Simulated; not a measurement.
# CHSi (doublet): wave-function methods side by side at distance C2–H3 = 0.851 Å, 6-31G

Aim: climb from Hartree-Fock through coupled cluster and multireference methods for CHSi (doublet) at one geometry and basis, and see what each rung misses.

Method: 6-31G, core rule «outside noble gas», up to 6 orbitals frozen; program: unnamed code, Gaussian basis.

To be run: UHF; CCSD(T) on ROHF; CCSD(T) on UHF; BCCD(T) on ROHF; CISD; CCSDT(Q) on ROHF; CCSDT(Q) on UHF; CISDTQ; CCSDTQ on ROHF; CASSCF and MRCISD+Q, 3 electrons in 3 orbitals; CASSCF and NEVPT2, 3 electrons in 3 orbitals; CASSCF and MRCISD+Q, 9 electrons in 9 orbitals; CASSCF and NEVPT2, 9 electrons in 9 orbitals; Full CI.

19 further runs of the same task are left out: 1 for a mislabelled method, 1 for a known fault of the program, 9 that didn't finish, 8 set aside as unsound or not needed.

## Step 1: What is computed

The geometry derives from a PBE0/def2-TZVP stationary point (not a proven minimum). One bond is set to the value named and the two fragments are kept rigid.

3 atoms, charge 0, spin multiplicity 2.

Atoms are counted from 1 here; the program's logs count them from 0.

Bond lengths: Si1–C2 1.682 Å, C2–H3 0.851 Å. Angles: Si1–C2–H3 180.0°.

As a file:

```xyz
3
CHSi
Si    0.0000    0.0000    1.4053
C     0.0000    0.0000   -0.2772
H     0.0000    0.0000   -1.1281
```

In the tables R marks a restricted open-shell determinant and U an unrestricted one; 'pair' is the active space of 3 electrons in 3 orbitals; 'valence' is the active space of 9 electrons in 9 orbitals; energies count from the table's Hartree-Fock row.

## Step 2: UHF

in.yaml reads:

```yaml
crystal:
  periodic: [false, false, false]
  atoms:
    - {symbol: Si, position_ang: [0.000000, 0.000000, 1.405301]}
    - {symbol: C, position_ang: [0.000000, 0.000000, -0.277150]}
    - {symbol: H, position_ang: [0.000000, 0.000000, -1.128150]}
basis:
  gaussian: {orbitals: 6-31G}
magnetization: {spin_polarized: true, initial_magnetization: 1}
hamiltonian: {xc: hf}
output: {orbitals: {seedname: orbitals}}
```

Command:

```bash
$ dft run in.yaml --threads 1 --pin off --events-out ev --progress --plain --max-ram 2393MiB
```

Output:

```text
Functional definition: HF
  name "HF"
  cite "Fock, Z. Phys. 61, 126 (1930) doi:10.1007/BF01340294"
  parent pbe
  exchange = exact_x
  correlation = 0
299 factors; integrals over basis functions are off by at most 2.3e-4 eV
mean field evaluation 1: about -8900.6238 eV, gradient 1.3e1 eV
mean field evaluation 2: about -8900.6261 eV, gradient 1.3e1 eV
mean field evaluation 4: about -8901.8761 eV, gradient 1.4e0 eV
mean field evaluation 8: about -8901.9163 eV, gradient 5.5e-1 eV
mean field evaluation 16: about -8902.1124 eV, gradient 6.0e-5 eV
mean field evaluation 32: about -8899.4252 eV, gradient 6.4e0 eV
mean field evaluation 64: about -8901.9166 eV, gradient 5.5e-1 eV
mean field -8902.11236784 eV, -327.1465954495 hartree, gradient 3.9e-5 eV, S^2 1.143470; 3 other end points of the search recorded, 0 dependent functions left out
reference -8902.11236784 eV, -327.1465954495 hartree; 11, 10 occupied and 13, 14 virtual orbitals, 299 factors
Total energy: -8902.11236784 eV, -327.1465954495 hartree
```

It took 0.27 s on 1 thread of Arm Neoverse V1, shared host.

From the report: ⟨S²⟩ of the determinant 1.143 (pure doublet: 0.75).

## Step 3: CCSD(T) on ROHF

in.yaml, as its differences from that of step 2:

```diff
@@ -8,4 +8,3 @@
   gaussian: {orbitals: 6-31G}
-magnetization: {spin_polarized: true, initial_magnetization: 1}
-hamiltonian: {xc: hf}
-output: {orbitals: {seedname: orbitals}}
+magnetization: {spin_polarized: false, initial_magnetization: 1}
+correlation: {method: ccsd_t, electrons: outside_noble_gas}
```

The command is unchanged.

Output, shortened:

```text
Functional definition: HF
  name "HF"
  cite "Fock, Z. Phys. 61, 126 (1930) doi:10.1007/BF01340294"
  parent pbe
[...]
299 factors; integrals over basis functions are off by at most 2.3e-4 eV
[...]
mean field -8901.86334828 eV, -327.1374441495 hartree, gradient 2.5e-6 eV, S^2 0.750000; 5 other end points of the search recorded, 0 dependent functions left out
[...]
determinant -8901.86334828 eV, -327.1374441495 hartree, with singles and doubles -8905.53831074 eV, -327.2724965291 hartree
determinant -8899.65858909 eV, -327.0564207439 hartree, with singles and doubles -8904.53742411 eV, -327.2357146239 hartree
6 core orbitals not correlated: weight in the atoms' cores, before any rotation towards them, 1.000 or more for the frozen orbitals, at most 0.000 for the correlated occupied ones
reference -8901.86334828 eV, -327.1374441495 hartree; 5, 4 occupied and 13, 14 virtual orbitals, 299 factors
second order -3.13251273 eV of doubles, -0.01752938 eV of singles
cycle   1  -3.67522476 eV  change   -2.6e-4 eV  update   1.6e-3
[...]
cycle   8  -3.67661433 eV  change    3.7e-6 eV  update   3.4e-6
perturbative correction -0.12930687 eV, -0.0047519398 hartree
Total energy: -8905.66926947 eV, -327.2773091737 hartree
```

Wall time 0.81 s (1 thread of Arm Neoverse V1, shared host).

From the report: correlation -3.8059 eV; T1 0.025; largest double amplitude 0.15.

## Step 4: CCSD(T) on UHF

in.yaml, as its differences from that of step 3:

```diff
@@ -8,3 +8,3 @@
   gaussian: {orbitals: 6-31G}
-magnetization: {spin_polarized: false, initial_magnetization: 1}
+magnetization: {spin_polarized: true, initial_magnetization: 1}
 correlation: {method: ccsd_t, electrons: outside_noble_gas}
```

The command is unchanged.

Output, shortened:

```text
Functional definition: HF
  name "HF"
  cite "Fock, Z. Phys. 61, 126 (1930) doi:10.1007/BF01340294"
  parent pbe
[...]
299 factors; integrals over basis functions are off by at most 2.3e-4 eV
[...]
mean field -8902.11236784 eV, -327.1465954495 hartree, gradient 2.5e-6 eV, S^2 1.143460; 11 other end points of the search recorded, 0 dependent functions left out
determinant -8902.11236784 eV, -327.1465954495 hartree, with singles and doubles -8905.55597904 eV, -327.2731458270 hartree
determinant -8901.14725789 eV, -327.1111283132 hartree, with singles and doubles -8904.48310976 eV, -327.2337186083 hartree
determinant -8899.92971438 eV, -327.0663844145 hartree, with singles and doubles -8904.40394168 eV, -327.2308092350 hartree
determinant -8899.65911817 eV, -327.0564401871 hartree, with singles and doubles -8904.53147913 eV, -327.2354961498 hartree
determinant -8899.33198193 eV, -327.0444181522 hartree, with singles and doubles -8901.86091289 eV, -327.1373546507 hartree
6 core orbitals not correlated: weight in the atoms' cores, before any rotation towards them, 1.000 or more for the frozen orbitals, at most 0.000 for the correlated occupied ones
reference -8902.11236784 eV, -327.1465954495 hartree; 5, 4 occupied and 13, 14 virtual orbitals, 299 factors
second order -2.47132958 eV of doubles, -0.00000000 eV of singles
cycle   1  -3.44359349 eV  change    1.8e-5 eV  update   3.4e-3
[...]
cycle   9  -3.44851067 eV  change   -4.8e-6 eV  update   4.7e-6
perturbative correction -0.10437732 eV, -0.0038357957 hartree
Total energy: -8905.66525582 eV, -327.2771616748 hartree
```

It took 1.5 s on 1 thread of Arm Neoverse V1, shared host.

From the report: ⟨S²⟩ of the determinant 1.143 (pure doublet: 0.75); correlation -3.5529 eV; T1 0.082; largest double amplitude 0.17.

## Step 5: BCCD(T) on ROHF

in.yaml, as its differences from that of step 4:

```diff
@@ -8,3 +8,3 @@
   gaussian: {orbitals: 6-31G}
-magnetization: {spin_polarized: true, initial_magnetization: 1}
-correlation: {method: ccsd_t, electrons: outside_noble_gas}
+magnetization: {spin_polarized: false, initial_magnetization: 1}
+correlation: {method: bccd_t, electrons: outside_noble_gas}
```

The command is unchanged.

Output, shortened:

```text
Functional definition: HF
  name "HF"
  cite "Fock, Z. Phys. 61, 126 (1930) doi:10.1007/BF01340294"
  parent pbe
[...]
299 factors; integrals over basis functions are off by at most 2.3e-4 eV
[...]
mean field -8901.86334828 eV, -327.1374441495 hartree, gradient 2.5e-6 eV, S^2 0.750000; 5 other end points of the search recorded, 0 dependent functions left out
[...]
determinant -8901.86334828 eV, -327.1374441495 hartree, with singles and doubles -8905.53831074 eV, -327.2724965291 hartree
determinant -8899.65858909 eV, -327.0564207439 hartree, with singles and doubles -8904.53742411 eV, -327.2357146239 hartree
6 core orbitals not correlated: weight in the atoms' cores, before any rotation towards them, 1.000 or more for the frozen orbitals, at most 0.000 for the correlated occupied ones
reference -8901.86334828 eV, -327.1374441495 hartree; 5, 4 occupied and 13, 14 virtual orbitals, 299 factors
second order -3.13251273 eV of doubles, -0.01752938 eV of singles
cycle   1  -3.65773132 eV  change    1.7e-2 eV  update   1.4e-2
[...]
cycle  10  -3.66149724 eV  change   -1.4e-7 eV  update   4.3e-6
perturbative correction -0.14223165 eV, -0.0052269168 hartree
Total energy: -8905.66707717 eV, -327.2772286080 hartree
```

Run time: 0.96 s. Hardware: 1 thread of Arm Neoverse V1, shared host.

From the report: correlation -3.8037 eV; largest double amplitude 0.15.

## Step 6: CISD

in.yaml, as its differences from that of step 5:

```diff
@@ -9,2 +9,2 @@
 magnetization: {spin_polarized: false, initial_magnetization: 1}
-correlation: {method: bccd_t, electrons: outside_noble_gas}
+correlation: {active_space: {ras: {orbitals: [4, 1, 13], electrons: 9, max_holes: 2, max_particles: 2}, fixed_orbitals: true}}
```

The command is unchanged.

Output:

```text
Functional definition: HF
  name "HF"
  cite "Fock, Z. Phys. 61, 126 (1930) doi:10.1007/BF01340294"
  parent pbe
  exchange = exact_x
  correlation = 0
299 factors; integrals over basis functions are off by at most 2.3e-4 eV
mean field evaluation 1: about -8900.6590 eV, gradient 1.8e1 eV
mean field evaluation 2: about -8900.6613 eV, gradient 1.8e1 eV
mean field evaluation 4: about -8901.8149 eV, gradient 2.3e0 eV
mean field evaluation 8: about -8901.8629 eV, gradient 1.1e-1 eV
mean field evaluation 16: about -8899.6586 eV, gradient 1.2e-3 eV
mean field evaluation 32: about -8899.7487 eV, gradient 1.3e0 eV
mean field -8901.86334828 eV, -327.1374441495 hartree, gradient 2.5e-6 eV, S^2 0.750000; 5 other end points of the search recorded, 0 dependent functions left out
reference -8901.86334828 eV, -327.1374441495 hartree; 11, 10 occupied and 13, 14 virtual orbitals, 299 factors
state -8905.31221508 eV, -327.2641876667 hartree
Total energy: -8905.31221508 eV, -327.2641876667 hartree
```

Wall time 0.72 s (1 thread of Arm Neoverse V1, shared host).

From the report: 2,264 determinants.

## Step 7: CCSDT(Q) on ROHF

in.yaml, as its differences from that of step 6:

```diff
@@ -9,2 +9,2 @@
 magnetization: {spin_polarized: false, initial_magnetization: 1}
-correlation: {active_space: {ras: {orbitals: [4, 1, 13], electrons: 9, max_holes: 2, max_particles: 2}, fixed_orbitals: true}}
+correlation: {method: ccsdt_q, electrons: outside_noble_gas}
```

Same command.

Output, shortened:

```text
Functional definition: HF
  name "HF"
  cite "Fock, Z. Phys. 61, 126 (1930) doi:10.1007/BF01340294"
  parent pbe
[...]
494 factors; integrals over basis functions are off by at most 5.4e-8 eV
[...]
mean field -8901.86340781 eV, -327.1374463374 hartree, gradient 4.2e-6 eV, S^2 0.750000; 5 other end points of the search recorded, 0 dependent functions left out
[...]
determinant -8901.86340781 eV, -327.1374463374 hartree, with singles and doubles -8905.53837686 eV, -327.2724989589 hartree
determinant -8899.65864782 eV, -327.0564229020 hartree, with singles and doubles -8904.53748011 eV, -327.2357166817 hartree
6 core orbitals not correlated: weight in the atoms' cores, before any rotation towards them, 1.000 or more for the frozen orbitals, at most 0.000 for the correlated occupied ones
reference -8901.86340781 eV, -327.1374463374 hartree; 5, 4 occupied and 13, 14 virtual orbitals, 494 factors
second order -3.13254523 eV of doubles, -0.01752911 eV of singles
cycle   1  -3.42015642 eV  change   -2.7e-1 eV  update   8.7e-2
[...]
cycle  18  -3.83104286 eV  change   -2.2e-7 eV  update   4.4e-7
perturbative correction -0.01568424 eV, -0.0005763852 hartree
Total energy: -8905.71013492 eV, -327.2788109511 hartree
```

It took 3.9 s on 1 thread of Arm Neoverse V1, shared host.

From the report: correlation -3.8467 eV; T1 0.023; largest double amplitude 0.16.

## Step 8: CCSDT(Q) on UHF

in.yaml, as its differences from that of step 7:

```diff
@@ -8,3 +8,3 @@
   gaussian: {orbitals: 6-31G}
-magnetization: {spin_polarized: false, initial_magnetization: 1}
+magnetization: {spin_polarized: true, initial_magnetization: 1}
 correlation: {method: ccsdt_q, electrons: outside_noble_gas}
```

Same command.

Output, shortened:

```text
Functional definition: HF
  name "HF"
  cite "Fock, Z. Phys. 61, 126 (1930) doi:10.1007/BF01340294"
  parent pbe
[...]
494 factors; integrals over basis functions are off by at most 5.4e-8 eV
[...]
mean field -8902.11242888 eV, -327.1465976929 hartree, gradient 5.8e-7 eV, S^2 1.143463; 11 other end points of the search recorded, 0 dependent functions left out
determinant -8902.11242888 eV, -327.1465976929 hartree, with singles and doubles -8905.55604523 eV, -327.2731482594 hartree
determinant -8901.14731988 eV, -327.1111305911 hartree, with singles and doubles -8904.48316941 eV, -327.2337208002 hartree
determinant -8899.92977477 eV, -327.0663866337 hartree, with singles and doubles -8904.40400109 eV, -327.2308114184 hartree
determinant -8899.65917781 eV, -327.0564423790 hartree, with singles and doubles -8904.53153339 eV, -327.2354981439 hartree
determinant -8899.33206825 eV, -327.0444213243 hartree, with singles and doubles -8901.86100641 eV, -327.1373580875 hartree
6 core orbitals not correlated: weight in the atoms' cores, before any rotation towards them, 1.000 or more for the frozen orbitals, at most 0.000 for the correlated occupied ones
reference -8902.11242888 eV, -327.1465976929 hartree; 5, 4 occupied and 13, 14 virtual orbitals, 494 factors
second order -2.47135213 eV of doubles, -0.00000000 eV of singles
cycle   1  -2.84168184 eV  change   -3.7e-1 eV  update   9.7e-2
[...]
cycle  20  -3.58392249 eV  change   -1.8e-7 eV  update   3.5e-7
perturbative correction -0.01485813 eV, -0.0005460262 hartree
Total energy: -8905.71120950 eV, -327.2788504414 hartree
```

It took 4.6 s on 1 thread of Arm Neoverse V1, shared host.

From the report: ⟨S²⟩ of the determinant 1.143 (pure doublet: 0.75); correlation -3.5988 eV; T1 0.084; largest double amplitude 0.19.

## Step 9: CISDTQ

in.yaml, as its differences from that of step 8:

```diff
@@ -8,3 +8,3 @@
   gaussian: {orbitals: 6-31G}
-magnetization: {spin_polarized: true, initial_magnetization: 1}
-correlation: {method: ccsdt_q, electrons: outside_noble_gas}
+magnetization: {spin_polarized: false, initial_magnetization: 1}
+correlation: {active_space: {ras: {orbitals: [4, 1, 13], electrons: 9, max_holes: 4, max_particles: 4}, fixed_orbitals: true}}
```

Launched as before.

Output:

```text
Functional definition: HF
  name "HF"
  cite "Fock, Z. Phys. 61, 126 (1930) doi:10.1007/BF01340294"
  parent pbe
  exchange = exact_x
  correlation = 0
299 factors; integrals over basis functions are off by at most 2.3e-4 eV
mean field evaluation 1: about -8900.6590 eV, gradient 1.8e1 eV
mean field evaluation 2: about -8900.6613 eV, gradient 1.8e1 eV
mean field evaluation 4: about -8901.8149 eV, gradient 2.3e0 eV
mean field evaluation 8: about -8901.8629 eV, gradient 1.1e-1 eV
mean field evaluation 16: about -8899.6586 eV, gradient 1.2e-3 eV
mean field evaluation 32: about -8899.7487 eV, gradient 1.3e0 eV
mean field -8901.86334828 eV, -327.1374441495 hartree, gradient 2.5e-6 eV, S^2 0.750000; 5 other end points of the search recorded, 0 dependent functions left out
reference -8901.86334828 eV, -327.1374441495 hartree; 11, 10 occupied and 13, 14 virtual orbitals, 299 factors
state -8905.69273823 eV, -327.2781716346 hartree
Total energy: -8905.69273823 eV, -327.2781716346 hartree
```

It took 7 s on 1 thread of Arm Neoverse V1, shared host.

From the report: 257,642 determinants.

## Step 10: CCSDTQ on ROHF

in.yaml, as its differences from that of step 9:

```diff
@@ -9,2 +9,2 @@
 magnetization: {spin_polarized: false, initial_magnetization: 1}
-correlation: {active_space: {ras: {orbitals: [4, 1, 13], electrons: 9, max_holes: 4, max_particles: 4}, fixed_orbitals: true}}
+correlation: {method: ccsdtq, electrons: outside_noble_gas}
```

Launched as before.

Output, shortened:

```text
Functional definition: HF
  name "HF"
  cite "Fock, Z. Phys. 61, 126 (1930) doi:10.1007/BF01340294"
  parent pbe
[...]
494 factors; integrals over basis functions are off by at most 5.4e-8 eV
[...]
mean field -8901.86340781 eV, -327.1374463374 hartree, gradient 4.2e-6 eV, S^2 0.750000; 5 other end points of the search recorded, 0 dependent functions left out
[...]
determinant -8901.86340781 eV, -327.1374463374 hartree, with singles and doubles -8905.53837686 eV, -327.2724989589 hartree
determinant -8899.65864782 eV, -327.0564229020 hartree, with singles and doubles -8904.53748011 eV, -327.2357166817 hartree
6 core orbitals not correlated: weight in the atoms' cores, before any rotation towards them, 1.000 or more for the frozen orbitals, at most 0.000 for the correlated occupied ones
reference -8901.86340781 eV, -327.1374463374 hartree; 5, 4 occupied and 13, 14 virtual orbitals, 494 factors
second order -3.13254523 eV of doubles, -0.01752911 eV of singles
cycle   1  -3.42015642 eV  change   -2.7e-1 eV  update   8.7e-2
[...]
cycle  20  -3.84732581 eV  change   -3.2e-7 eV  update   4.5e-7
Total energy: -8905.71073362 eV, -327.2788329530 hartree
```

It took 38 s on 1 thread of Arm Neoverse V1, shared host; peak memory 0.31 GiB.

From the report: correlation -3.8473 eV; T1 0.023; largest double amplitude 0.16.

## Step 11: CASSCF and MRCISD+Q, 3 electrons in 3 orbitals

in.yaml, as its differences from that of step 10:

```diff
@@ -9,2 +9,2 @@
 magnetization: {spin_polarized: false, initial_magnetization: 1}
-correlation: {method: ccsdtq, electrons: outside_noble_gas}
+correlation: {method: fic_mrcisd_q, electrons: outside_noble_gas, active_space: {window: {electrons: 3, orbitals: 3}}}
```

Same command.

Output, shortened:

```text
Functional definition: HF
  name "HF"
  cite "Fock, Z. Phys. 61, 126 (1930) doi:10.1007/BF01340294"
  parent pbe
[...]
299 factors; integrals over basis functions are off by at most 2.3e-4 eV
[...]
mean field -8901.86334828 eV, -327.1374441495 hartree, gradient 2.5e-6 eV, S^2 0.750000; 5 other end points of the search recorded, 0 dependent functions left out
reference -8901.86334828 eV, -327.1374441495 hartree; 11, 10 occupied and 13, 14 virtual orbitals, 299 factors
state -8902.64170687 eV, -327.1660483002 hartree
contracted CI cycle   1: correlation 0.00000000 eV, 0.0000000000 hartree, residual 1.20e1 eV
contracted CI cycle   2: correlation -2.63944127 eV, -0.0969976776 hartree, residual 2.44e0 eV
contracted CI cycle   3: correlation -2.77548309 eV, -0.1019971221 hartree, residual 6.81e-1 eV
[...]
contracted CI cycle   4: correlation -3.20902647 eV, -0.1179295475 hartree, residual 2.70e-1 eV
contracted CI cycle   5: correlation -3.21117864 eV, -0.1180086385 hartree, residual 8.72e-2 eV
contracted CI cycle   6: correlation -3.21139418 eV, -0.1180165594 hartree, residual 2.77e-2 eV
contracted CI cycle   7: correlation -3.21141553 eV, -0.1180173441 hartree, residual 1.10e-2 eV
contracted CI cycle   8: correlation -3.21141996 eV, -0.1180175067 hartree, residual 5.76e-3 eV
contracted CI cycle   9: correlation -3.21142145 eV, -0.1180175613 hartree, residual 2.92e-3 eV
contracted CI cycle  10: correlation -3.21142172 eV, -0.1180175714 hartree, residual 9.90e-4 eV
contracted CI cycle  11: correlation -3.21142175 eV, -0.1180175725 hartree, residual 3.19e-4 eV
state -8902.13309198 eV, -327.1473570476 hartree; corrected -8905.63905947 eV, -327.2761989766 hartree
state -8902.64170687 eV, -327.1660483002 hartree; corrected -8905.64125325 eV, -327.2762795965 hartree
Total energy: -8905.64125325 eV, -327.2762795965 hartree
```

Run time: 0.9 s. Hardware: 1 thread of Arm Neoverse V1, shared host.

From the report: 5 determinants; active occupations 1.87, 1.00, 0.13.

## Step 12: CASSCF and NEVPT2, 3 electrons in 3 orbitals

in.yaml, as its differences from that of step 11:

```diff
@@ -9,2 +9,2 @@
 magnetization: {spin_polarized: false, initial_magnetization: 1}
-correlation: {method: fic_mrcisd_q, electrons: outside_noble_gas, active_space: {window: {electrons: 3, orbitals: 3}}}
+correlation: {method: sc_nevpt2, electrons: outside_noble_gas, active_space: {window: {electrons: 3, orbitals: 3}}}
```

The command is unchanged.

Output, shortened:

```text
Functional definition: HF
  name "HF"
  cite "Fock, Z. Phys. 61, 126 (1930) doi:10.1007/BF01340294"
  parent pbe
[...]
299 factors; integrals over basis functions are off by at most 2.3e-4 eV
[...]
mean field -8901.86334828 eV, -327.1374441495 hartree, gradient 2.5e-6 eV, S^2 0.750000; 5 other end points of the search recorded, 0 dependent functions left out
reference -8901.86334828 eV, -327.1374441495 hartree; 11, 10 occupied and 13, 14 virtual orbitals, 299 factors
state -8902.64170687 eV, -327.1660483002 hartree
state -8902.64170687 eV, -327.1660483002 hartree; corrected -8905.03960625 eV, -327.2541694769 hartree
state -8902.13309198 eV, -327.1473570476 hartree
state -8902.13309198 eV, -327.1473570476 hartree; corrected -8905.09602785 eV, -327.2562429326 hartree
state -8902.13309198 eV, -327.1473570476 hartree; corrected -8905.09602785 eV, -327.2562429326 hartree
the orbitals are reached from a further start. From the first start the search ends at -8902.64170643 eV, -327.1660482840 hartree
WARN: the results are in doubt because another end's mean lies 0.509 eV lower, and its corrected mean 0.056 eV higher
Total energy: -8905.09602785 eV, -327.2562429326 hartree
In doubt: another end's mean lies 0.509 eV lower, and its corrected mean 0.056 eV higher
```

It took 0.51 s on 1 thread of Arm Neoverse V1, shared host.

From the report: 4 determinants; active occupations 1.97, 1.00, 0.03. The program marks this result as in doubt; its last lines say why.

(Continued in part 2 of 2.)
